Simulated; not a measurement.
## Formation enthalpy of some silicides

Method: PBE-D4 (PAW; the unnamed code). References are measured values at room or unstated temperature, uncorrected unless marked, so that the deviations hold thermal and zero-point effects besides the level's error.

Values in eV/atom.

```csv
solid,reference,PBE-D4,deviation (eV/atom)
"ZrSi₂ (Cmcm, No. 63)",-0.625,-0.737,-0.112
C11b WSi₂,-0.283,-0.452,-0.169
"A15 V₃Si (cubic form, which distorts at low temperature)",-0.481,-0.525,-0.044
antifluorite Mg₂Si,-0.269,-0.213,+0.056
B20 (FeSi-type) RuSi,-0.602,-0.730,-0.128
A15 Mo₃Si,-0.324,-0.378,-0.054
C11b MoSi₂,-0.496,-0.626,-0.130
B20 (FeSi-type) FeSi,-0.400,-0.644,-0.244
fluorite CoSi₂,-0.362,-0.569,-0.207
B20 (FeSi-type) CoSi,-0.511,-0.736,-0.225
```

Over these 10 solids the mean deviation is -0.126 eV/atom, the mean absolute deviation 0.137 eV/atom (median 0.129 eV/atom), and the worst case B20 (FeSi-type) FeSi at -0.244 eV/atom; the value is too low in 9 of 10 cases.

Spin–orbit coupling is left out, also for the solids with elements from indium on (C11b WSi2); its size isn't shown.

Formation is from the elements' reference phases, gases as molecules.

Differences are worked out from the printed values.

The solid named is at each level's own relaxed cell; a reference phase can be a single point on another level's cell. Caveats: a distance lies near a switch of the dispersion term, which can move the cell (antifluorite Mg2Si); symmetry holds this phase in the static calculation, where it need not be a minimum (A15 V3Si); the relaxation could not lower the start's symmetry, so the cell can be a saddle point above a distorted one (ZrSi2). The unnamed code's density-functional and Hartree–Fock values are scalar-relativistic unless marked +SOC, with PAW data made under PBE.

Run without spin polarisation: ZrSi2, C11b WSi2, A15 V3Si, B20 (FeSi-type) RuSi, C11b MoSi2, B20 (FeSi-type) CoSi.

Not in this set, of the silicides and borides with a reference value in our tables and a result at some level: 39 for no value at PBE-D4 (not run, a failed fit, an unstable or unbound cell, or a value held back for tests); 17 for a reference of another kind, counted apart; 4 for a doubt noted on the run at PBE-D4; 2 for a run that ended without the magnetic order (PBE-D4); 1 for a run that failed a test (PBE-D4). These can be a level's best or worst cases. At least 8 more with a reference value are held back for tests. Solids without a released value at any level aren't counted. Sums of energies from LAMMPS, tight-binding programs and other DFT programs aren't taken. Layered and molecular crystals are counted apart.

References as tabulated in Wang et al. (2021), doi:10.1038/s41598-021-94550-5; the CRC Handbook.
